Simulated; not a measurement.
**BH₃+ (doublet): inputs that go wrong**

3 inputs are run for BH₃+ (doublet) as typed; the log has to tell whether the result can be used and what must change.

Method: the settings change from run to run; program: unnamed code, Gaussian basis.

29 further runs of the same task are left out: 6 for a known fault of the program, 9 that didn't finish, 14 set aside as unsound or not needed.

## (1) What is computed

The geometry is a PBE0/def2-TZVP stationary point (not a proven minimum) of the parent state, kept for this charge and spin.

4 atoms, charge 1, spin multiplicity 2.

Atoms are counted from 1 here; the program's logs count them from 0.

Bond lengths: B1–H2 1.281 Å, B1–H3 1.186 Å, B1–H4 1.281 Å. Angles: H2–B1–H3 117.7°, H2–B1–H4 49.8°, H3–B1–H4 117.7°.

## (2) Attempt 1

in.yaml

```yaml
crystal:
  periodic: [false, false, false]
  atoms:
    - {symbol: B, position_ang: [-0.114887, 0.000009, 0.089052]}
    - {symbol: H, position_ang: [0.311423, 0.539087, -0.991887]}
    - {symbol: H, position_ang: [0.609492, -0.000048, 1.028622]}
    - {symbol: H, position_ang: [0.311340, -0.539134, -0.991888]}
basis:
  gaussian: {orbitals: cc-pVDZ}
total_charge: 1
magnetization: {spin_polarized: false, initial_magnetization: 1}
correlation: {method: sc_nevpt2, electrons: valence, active_space: {window: {electrons: 1, orbitals: 2}}}
accuracy: high
output: {forces: true}
```

Command:

```console
$ dft run in.yaml --threads 1 --pin off --events-out ev --progress --plain --max-ram 2393MiB
```

Standard output:

```text
Functional definition: HF
  name "HF"
  cite "Fock, Z. Phys. 61, 126 (1930) doi:10.1007/BF01340294"
  parent pbe
  exchange = exact_x
  correlation = 0
608 factors; integrals over basis functions are off by at most 2.6e-9 eV
mean field evaluation 1: about -705.1403 eV, gradient 9.3e0 eV
mean field evaluation 2: about -705.1404 eV, gradient 9.3e0 eV
mean field evaluation 4: about -705.5543 eV, gradient 4.0e-1 eV
mean field evaluation 8: about -705.5558 eV, gradient 1.5e-8 eV
mean field evaluation 16: about -705.4397 eV, gradient 2.0e0 eV
mean field -705.55577496 eV, -25.9286964869 hartree, gradient 7.4e-9 eV, S^2 0.750000; 2 other end points of the search recorded, 0 dependent functions left out
reference -705.55577496 eV, -25.9286964869 hartree; 4, 3 occupied and 25, 26 virtual orbitals, 608 factors
state -705.55577496 eV, -25.9286964869 hartree
state -705.55577496 eV, -25.9286964869 hartree; corrected -707.62628877 eV, -26.0047864660 hartree
WARN: 1 active orbitals are nearly empty or full. The corrections depend on them more than the energy does, and are more stable in an active space without them
the calculation of the forces begins
Error: an active orbital is full or empty, and SC-NEVPT2 has no forces then: leave it out of the active space
```

Run time: 0.42 s. Hardware: 1 thread of Intel Xeon Platinum 8259CL at 2.50GHz, shared host.

**Diagnosis.** The run stopped with an error. It says: «an active orbital is full or empty, and SC-NEVPT2 has no forces then: leave it out of the active space». Cure: drop the forces, or choose an active space whose orbitals are all partly filled.

## (3) Attempt 2

in.yaml

```yaml
crystal:
  periodic: [false, false, false]
  atoms:
    - {symbol: B, position_ang: [-0.114887, 0.000009, 0.089052]}
    - {symbol: H, position_ang: [0.311423, 0.539087, -0.991887]}
    - {symbol: H, position_ang: [0.609492, -0.000048, 1.028622]}
    - {symbol: H, position_ang: [0.311340, -0.539134, -0.991888]}
basis:
  gaussian: {orbitals: 6-31G}
total_charge: 1
correlation: {method: sc_nevpt2, electrons: outside_noble_gas, active_space: {window: {electrons: 3, orbitals: 3}}}
magnetization: {spin_polarized: true, initial_magnetization: 1}
```

Same command.

Standard output:

```text
Error: invalid value for `correlation.active_space`: it starts from restricted Hartree–Fock orbitals; set hamiltonian.xc: hf without magnetization.spin_polarized
```

It took 0.03 s on 1 thread of Intel Xeon Platinum 8259CL at 2.50GHz, shared host.

**Diagnosis.** The run was refused. An active space is asked on unrestricted orbitals. Fix: drop spin_polarized: true.

## (4) Attempt 3

in.yaml

```yaml
crystal:
  periodic: [false, false, false]
  atoms:
    - {symbol: B, position_ang: [-0.114887, 0.000009, 0.089052]}
    - {symbol: H, position_ang: [0.311423, 0.539087, -0.991887]}
    - {symbol: H, position_ang: [0.609492, -0.000048, 1.028622]}
    - {symbol: H, position_ang: [0.311340, -0.539134, -0.991888]}
basis:
  gaussian: {orbitals: cc-pVDZ}
total_charge: 1
magnetization: {spin_polarized: false, initial_magnetization: 1}
correlation: {method: full_ci, electrons: outside_noble_gas}
scf: {lower_state_search: full}
output: {forces: true}
```

Same command.

Standard output:

```text
Error: YAML parse error: error: line 12 column 23: unknown variant `full_ci`, expected one of mp2, rpa, ccsd, ccsd_t, bccd, bccd_t, ccsdt, ccsdt_q, ccsdt_q_b, ccsdtq, fci, sc_nevpt2, fic_nevpt4_sd, fic_mrcisd_q, fic_mrcisd_q_relaxed
  --> <input>:12:23
   |
10 | total_charge: 1
11 | magnetization: {spin_polarized: false, initial_magnetization: 1}
12 | correlation: {method: full_ci, electrons: outside_noble_gas}
   |                       ^ unknown variant `full_ci`, expected one of mp2, rpa, ccsd, ccsd_t, bccd, bccd_t, ccsdt, ccsdt_q, ccsdt_q_b, ccsdtq, fci, sc_nevpt2, fic_nevpt4_sd, fic_mrcisd_q, fic_mrcisd_q_relaxed
13 | scf: {lower_state_search: full}
14 | output: {forces: true}
   |
```

Wall time 0.03 s (1 thread of Intel Xeon Platinum 8259CL at 2.50GHz, shared host).

**Diagnosis.** The run was refused. The method's name isn't one that the program knows. To mend it, name one from the list in the message.

## (5) How the runs ended

```tsv
attempt	level	ended	cause	time
1	NEVPT2(1,2)/cc-pVDZ	stopped by an error	an active orbital is full or empty, and SC-NEVPT2 has no forces then: leave it out of the active space	0.42 s
2	NEVPT2(3,3)/6-31G	refused	an active space is asked on unrestricted orbitals	0.03 s
3	'full_ci'/cc-pVDZ	refused	the method's name isn't one that the program knows	0.03 s
```

1 stopped by an error, 2 refused.
